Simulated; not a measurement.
Cubic perovskite BaSnO₃ was calculated with PBEsol+SOC (PAW).

Settings: plane-wave cutoff 520 eV, 8×8×8 k mesh, Fermi–Dirac smearing 0.01 eV, PAW data made under PBE.

Response to compression and expansion:

| V (Å³/atom) | P (GPa) | direct gap at Γ (eV) | smallest gap on the k mesh (eV) |
|---|---|---|---|
| 13.165 | 10.88 | 2.056 | 1.659 |
| 13.445 | 6.82 | 1.791 | 1.379 |
| 13.725 | 3.21 | 1.537 | 1.113 |
| 14.005 | 0.00 | 1.295 | 0.859 |
| 14.285 | -2.85 | 1.063 | 0.618 |
| 14.566 | -5.38 | 0.842 | 0.388 |
| 14.846 | -7.62 | 0.629 | 0.169 |

The fundamental gap (0.86 eV at the equilibrium volume, with added k points) lies elsewhere than Γ–Γ.

Measured, for comparison: band gap 2.95 eV (temperature not stated, not corrected to a static lattice, indirect, from the absorption edge of a single crystal; as tabulated in Kim et al. (2012), arXiv:1207.0764).

Note: the cell was held cubic at every volume, and no distortions were tried.
